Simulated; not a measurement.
In r²SCAN+D4 (plane waves, PAW), WS₂ in the hexagonal phase (P6_3/mmc; W on 2c, S on 4f) relaxes to a = 3.172 Å, c = 12.552 Å. W has 6 nearest neighbours from 2.41 Å (trigonal prismatic); S has 3 nearest neighbours from 2.41 Å (trigonal pyramidal). Its formation energy from the elements is -0.92 eV/atom, with no fitted shifts.

The Kohn–Sham gap is 1.18 eV (indirect). The valence maximum lies at Γ and the conduction minimum on the K–Γ line, 48 % of the way from K (6 equivalent valleys). The screened hybrid HSE06 puts the gap at 1.60 eV. Gap from r²SCAN+D4 with spin–orbit coupling: 1.13 eV. The electron mass is 0.51, 0.53, 0.59 mₑ (principal values). The hole mass is 0.64, 0.64, 0.74 mₑ (principal values).

The bulk modulus is 36.9 GPa. The relaxed-ion elastic constants in GPa are C11 = 253, C12 = 58.7, C13 = 8.6, C33 = 44.6, C44 = 14.3. The elastic constants imply a Debye temperature near 293 K. Perturbation theory gives ε∞ = 13.2 (xx = yy), 5.31 (zz). Letting the ions move raises it to ε0 = 13.2 (xx = yy), 5.32 (zz). Born charges are W -0.38, S +0.19 e. The phonon dispersion is stable (no imaginary branch). Without the LO–TO term the highest mode at Γ lies at 443 cm^-1. Bader charges are W +1.46, S -0.73 e.

Measured, for comparison: gap (eV) 1.35 [bulk 2H; room temperature; as given in Carlos M. O. Bastos, Rafael Besse, Juarez L. F. Da Silva et al., Physical Review Materials (2019), arXiv:1903.08112] against 1.18 (1.13 with spin–orbit coupling); HSE06 1.60; a (Å) 3.153 [room temperature; 300 K; as given in arXiv:1605.07067] against 3.172; c (Å) 12.323 [room temperature; 300 K; as given in arXiv:1605.07067] against 12.552. The calculation is for a static lattice.

Symmetry was held in the r²SCAN+D4 relaxation. The run is not spin-polarised. The references are the lowest solids computed at this level, not always the standard phases. Spin–orbit coupling is left out wherever it is not named.

Potentials: the earlier of the program's two PAW sets. The files were generated under PBE; for other functionals the program regenerates the frozen cores, and for LDA and PBEsol the local potential too.
